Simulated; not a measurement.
**SiH− (triplet): correlated methods under varied settings at distance Si1–H2 = 1.559 Å**

What do other methods and options give for SiH− (triplet) at this geometry, and how long do they take?

Computed with an electronic-structure code, Gaussian basis. Level: the settings change from run to run.

13 further runs of the same task are left out: 1 for a known fault of the program, 8 that didn't finish, 4 set aside as unsound or not needed. Runs told in other sessions of the task aren't counted.

**1. The system**

The geometry derives from a PBE0/def2-TZVPD stationary point (not a proven minimum). One bond is set to the value named and the two fragments are kept rigid.

2 atoms, charge -1, spin multiplicity 3.

Atoms are counted from 1 here; the program's logs count them from 0.

Bond lengths: Si1–H2 1.559 Å.

**2. CISD/STO-3G**

in.yaml reads:

```yaml
crystal:
  periodic: [false, false, false]
  atoms:
    - {symbol: Si, position_ang: [0.000000, 0.000000, 0.000000]}
    - {symbol: H, position_ang: [0.000000, 0.000000, 1.559400]}
basis:
  gaussian: {orbitals: STO-3G}
total_charge: -1
magnetization: {spin_polarized: false, initial_magnetization: 2}
correlation: {active_space: {ras: {orbitals: [2, 2, 1], electrons: 6, max_holes: 2, max_particles: 2}, fixed_orbitals: true}}
```

On the command line:

```console
dft run in.yaml --threads 1 --pin off --events-out ev --progress --plain --max-ram 2393MiB
```

Output:

```text
Functional definition: HF
  name "HF"
  cite "Fock, Z. Phys. 61, 126 (1930) doi:10.1007/BF01340294"
  parent pbe
  exchange = exact_x
  correlation = 0
102 factors; integrals over basis functions are off by at most 1.3e-5 eV
mean field evaluation 1: about -7777.7338 eV, gradient 2.8e0 eV
mean field evaluation 2: about -7777.7388 eV, gradient 2.8e0 eV
mean field evaluation 4: about -7777.7762 eV, gradient 3.4e-2 eV
mean field evaluation 8: about -7777.7761 eV, gradient 2.0e-6 eV
mean field -7777.77614407 eV, -285.8280013286 hartree, gradient 2.0e-6 eV, S^2 2.000000; 0 other end points of the search recorded, 0 dependent functions left out
reference -7777.77614407 eV, -285.8280013286 hartree; 9, 7 occupied and 1, 3 virtual orbitals, 102 factors
state -7778.36610272 eV, -285.8496819090 hartree
Total energy: -7778.36610272 eV, -285.8496819090 hartree
```

Wall time 0.06 s (1 thread of Arm Neoverse V1, shared host).

From the report: 24 determinants.

**3. MRCISD+Q(4,6)/def2-mTZVP**

in.yaml reads:

```yaml
crystal:
  periodic: [false, false, false]
  atoms:
    - {symbol: Si, position_ang: [0.000000, 0.000000, 0.000000]}
    - {symbol: H, position_ang: [0.000000, 0.000000, 1.559400]}
basis:
  gaussian: {orbitals: def2-mTZVP}
total_charge: -1
magnetization: {spin_polarized: false, initial_magnetization: 2}
correlation: {method: fic_mrcisd_q, electrons: valence, active_space: {window: {electrons: 4, orbitals: 6}}}
scf: {lower_state_search: light}
```

The command is unchanged.

Output:

```text
Functional definition: HF
  name "HF"
  cite "Fock, Z. Phys. 61, 126 (1930) doi:10.1007/BF01340294"
  parent pbe
  exchange = exact_x
  correlation = 0
218 factors; integrals over basis functions are off by at most 7.6e-4 eV
mean field evaluation 1: about -7875.5678 eV, gradient 8.5e0 eV
mean field evaluation 2: about -7875.5696 eV, gradient 8.5e0 eV
mean field evaluation 4: about -7876.1869 eV, gradient 8.2e-1 eV
mean field evaluation 8: about -7876.1935 eV, gradient 3.1e-6 eV
mean field -7876.19353188 eV, -289.4447736210 hartree, gradient 2.1e-6 eV, S^2 2.000000; 0 other end points of the search recorded, 0 dependent functions left out
reference -7876.19353188 eV, -289.4447736210 hartree; 9, 7 occupied and 16, 18 virtual orbitals, 218 factors
state -7876.78434951 eV, -289.4664857682 hartree
contracted CI cycle   1: correlation 0.00000000 eV, 0.0000000000 hartree, residual 8.47e0 eV
contracted CI cycle   2: correlation -1.40796213 eV, -0.0517416540 hartree, residual 2.13e0 eV
contracted CI cycle   3: correlation -1.51086124 eV, -0.0555231264 hartree, residual 6.93e-1 eV
contracted CI cycle   4: correlation -1.52226741 eV, -0.0559422956 hartree, residual 2.54e-1 eV
contracted CI cycle   5: correlation -1.52375080 eV, -0.0559968089 hartree, residual 9.11e-2 eV
contracted CI cycle   6: correlation -1.52394287 eV, -0.0560038673 hartree, residual 3.18e-2 eV
contracted CI cycle   7: correlation -1.52396441 eV, -0.0560046592 hartree, residual 1.00e-2 eV
contracted CI cycle   8: correlation -1.52396656 eV, -0.0560047382 hartree, residual 3.13e-3 eV
contracted CI cycle   9: correlation -1.52396676 eV, -0.0560047453 hartree, residual 9.19e-4 eV
state -7876.78434951 eV, -289.4664857682 hartree; corrected -7878.37432854 eV, -289.5249164200 hartree
state -7876.78020756 eV, -289.4663335544 hartree
contracted CI cycle   1: correlation 0.00000000 eV, 0.0000000000 hartree, residual 8.18e0 eV
contracted CI cycle   2: correlation -1.43365933 eV, -0.0526860085 hartree, residual 2.10e0 eV
contracted CI cycle   3: correlation -1.53031131 eV, -0.0562379035 hartree, residual 7.72e-1 eV
contracted CI cycle   4: correlation -1.54391641 eV, -0.0567378814 hartree, residual 3.34e-1 eV
contracted CI cycle   5: correlation -1.54624753 eV, -0.0568235487 hartree, residual 1.32e-1 eV
contracted CI cycle   6: correlation -1.54655169 eV, -0.0568347263 hartree, residual 4.52e-2 eV
contracted CI cycle   7: correlation -1.54658810 eV, -0.0568360644 hartree, residual 1.50e-2 eV
contracted CI cycle   8: correlation -1.54659242 eV, -0.0568362229 hartree, residual 5.44e-3 eV
contracted CI cycle   9: correlation -1.54659303 eV, -0.0568362454 hartree, residual 2.26e-3 eV
contracted CI cycle  10: correlation -1.54659312 eV, -0.0568362490 hartree, residual 8.47e-4 eV
state -7876.78020756 eV, -289.4663335544 hartree; corrected -7878.39712925 eV, -289.5257543305 hartree
state -7876.78020756 eV, -289.4663335544 hartree; corrected -7878.39712925 eV, -289.5257543305 hartree
WARN: the results are in doubt because another end's mean lies 0.004 eV lower, and its corrected mean 0.023 eV higher
Total energy: -7878.39712925 eV, -289.5257543305 hartree
In doubt: another end's mean lies 0.004 eV lower, and its corrected mean 0.023 eV higher
```

It took 1.6 s on 1 thread of Arm Neoverse V1, shared host.

From the report: 117 determinants; active occupations 1.97, 1.00, 1.00, 0.02, 0.01, 0.00. Mind the lines of doubt at the end of the log.

**4. CASSCF(6,4)/cc-pVDZ**

in.yaml reads:

```yaml
crystal:
  periodic: [false, false, false]
  atoms:
    - {symbol: Si, position_ang: [0.000000, 0.000000, 0.000000]}
    - {symbol: H, position_ang: [0.000000, 0.000000, 1.559400]}
basis:
  gaussian: {orbitals: cc-pVDZ}
total_charge: -1
magnetization: {spin_polarized: false, initial_magnetization: 2}
correlation: {active_space: {window: {electrons: 6, orbitals: 4}}}
output: {forces: true}
```

Launched as before.

Output:

```text
Functional definition: HF
  name "HF"
  cite "Fock, Z. Phys. 61, 126 (1930) doi:10.1007/BF01340294"
  parent pbe
  exchange = exact_x
  correlation = 0
229 factors; integrals over basis functions are off by at most 1.3e-3 eV
mean field evaluation 1: about -7875.6083 eV, gradient 7.5e0 eV
mean field evaluation 2: about -7875.6094 eV, gradient 7.5e0 eV
mean field evaluation 4: about -7876.0511 eV, gradient 5.7e-1 eV
mean field evaluation 8: about -7876.0539 eV, gradient 6.0e-5 eV
mean field -7876.05385363 eV, -289.4396405397 hartree, gradient 2.0e-6 eV, S^2 2.000000; 0 other end points of the search recorded, 0 dependent functions left out
reference -7876.05385363 eV, -289.4396405397 hartree; 9, 7 occupied and 14, 16 virtual orbitals, 229 factors
state -7876.05385363 eV, -289.4396405397 hartree
the calculation of the forces begins
Total energy: -7876.05385363 eV, -289.4396405397 hartree
Atom 0 at     0.000000     0.000000     0.000000 Å, force     0.000000    -0.000000    -0.148460 eV/Å
Atom 1 at     0.000000     0.000000     1.559400 Å, force    -0.000000     0.000000     0.148460 eV/Å
Dipole moment:     0.000000    -0.000000     0.044334 e Å
```

Wall time 0.24 s (1 thread of Arm Neoverse V1, shared host).

From the report: 16 determinants; active occupations 2.00, 2.00, 1.00, 1.00. With so small a space the active step adds no correlation: the energy is the mean field's.

**5. CCSD on UHF/aug-cc-pVDZ**

in.yaml reads:

```yaml
crystal:
  periodic: [false, false, false]
  atoms:
    - {symbol: Si, position_ang: [0.000000, 0.000000, 0.000000]}
    - {symbol: H, position_ang: [0.000000, 0.000000, 1.559400]}
basis:
  gaussian: {orbitals: aug-cc-pVDZ}
total_charge: -1
magnetization: {spin_polarized: true, initial_magnetization: 2}
correlation: {method: ccsd, electrons: all}
scf: {lower_state_search: off}
output: {forces: true}
```

Same command.

Output:

```text
Functional definition: HF
  name "HF"
  cite "Fock, Z. Phys. 61, 126 (1930) doi:10.1007/BF01340294"
  parent pbe
  exchange = exact_x
  correlation = 0
these checks for a lower state are left out or cut short: starts, cluster_reference, orbital_swaps, neighbouring_geometries, increment
363 factors; integrals over basis functions are off by at most 1.0e-3 eV
mean field evaluation 1: about -7875.6642 eV, gradient 6.9e0 eV
mean field evaluation 2: about -7875.6643 eV, gradient 6.9e0 eV
mean field evaluation 4: about -7876.5308 eV, gradient 1.2e0 eV
mean field evaluation 8: about -7876.5740 eV, gradient 8.6e-4 eV
mean field -7876.57398959 eV, -289.4587551837 hartree, gradient 1.2e-6 eV, S^2 2.031923; 0 other end points of the search recorded, 0 dependent functions left out
reference -7876.57398959 eV, -289.4587551837 hartree; 9, 7 occupied and 27, 29 virtual orbitals, 363 factors
second order -2.41226156 eV of doubles, -0.00000000 eV of singles
cycle   1  -2.84994129 eV  change   -4.4e-1 eV  update   6.2e-2
cycle   2  -3.02420880 eV  change   -1.7e-1 eV  update   2.6e-2
cycle   3  -3.03687926 eV  change   -1.3e-2 eV  update   9.1e-3
cycle   4  -3.03825535 eV  change   -1.4e-3 eV  update   3.0e-3
cycle   5  -3.03816762 eV  change    8.8e-5 eV  update   1.3e-3
cycle   6  -3.03799894 eV  change    1.7e-4 eV  update   5.0e-4
cycle   7  -3.03817261 eV  change   -1.7e-4 eV  update   1.9e-4
cycle   8  -3.03824499 eV  change   -7.2e-5 eV  update   7.2e-5
cycle   9  -3.03821077 eV  change    3.4e-5 eV  update   2.7e-5
cycle  10  -3.03821696 eV  change   -6.2e-6 eV  update   1.0e-5
cycle  11  -3.03821639 eV  change    5.7e-7 eV  update   3.8e-6
cycle  12  -3.03821729 eV  change   -9.0e-7 eV  update   1.5e-6
cycle  13  -3.03821619 eV  change    1.1e-6 eV  update   6.2e-7
the calculation of the forces begins
Total energy: -7879.61220578 eV, -289.5704075694 hartree
Atom 0 at     0.000000     0.000000     0.000000 Å, force    -0.000000     0.000000    -0.088439 eV/Å
Atom 1 at     0.000000     0.000000     1.559400 Å, force     0.000000    -0.000000     0.088439 eV/Å
Dipole moment:    -0.000000    -0.000000     0.033166 e Å
Checks for a lower state left out: starts, cluster_reference, orbital_swaps, neighbouring_geometries, increment
```

Run time: 2.2 s. Hardware: 1 thread of Arm Neoverse V1, shared host.

From the report: ⟨S²⟩ of the determinant 2.032 (pure triplet: 2.00); correlation -3.0382 eV; T1 0.013; largest double amplitude 0.06.

**6. CASSCF(4,3)/6-31++G****

in.yaml reads:

```yaml
crystal:
  periodic: [false, false, false]
  atoms:
    - {symbol: Si, position_ang: [0.000000, 0.000000, 0.000000]}
    - {symbol: H, position_ang: [0.000000, 0.000000, 1.559400]}
basis:
  gaussian: {orbitals: "6-31++G**"}
total_charge: -1
magnetization: {spin_polarized: false, initial_magnetization: 2}
hamiltonian: {pseudopotentials: {relativity: none}}
correlation: {active_space: {window: {electrons: 4, orbitals: 3}}}
accuracy: high
```

Same command.

Output:

```text
Functional definition: HF
  name "HF"
  cite "Fock, Z. Phys. 61, 126 (1930) doi:10.1007/BF01340294"
  parent pbe
  exchange = exact_x
  correlation = 0
451 factors; integrals over basis functions are off by at most 3.5e-9 eV
mean field evaluation 1: about -7874.6186 eV, gradient 1.1e1 eV
mean field evaluation 2: about -7874.6517 eV, gradient 1.0e1 eV
mean field evaluation 4: about -7875.9249 eV, gradient 1.3e0 eV
mean field evaluation 8: about -7875.9628 eV, gradient 2.0e-3 eV
mean field -7875.96275015 eV, -289.4362925486 hartree, gradient 2.5e-8 eV, S^2 2.000000; 0 other end points of the search recorded, 0 dependent functions left out
reference -7875.96275015 eV, -289.4362925486 hartree; 9, 7 occupied and 20, 22 virtual orbitals, 451 factors
state -7875.96275015 eV, -289.4362925486 hartree
Total energy: -7875.96275015 eV, -289.4362925486 hartree
```

Run time: 0.72 s. Hardware: 1 thread of Arm Neoverse V1, shared host.

From the report: 9 determinants; active occupations 2.00, 1.00, 1.00. With so small a space the active step adds no correlation: the energy is the mean field's.

(Continued in part 2 of 2.)
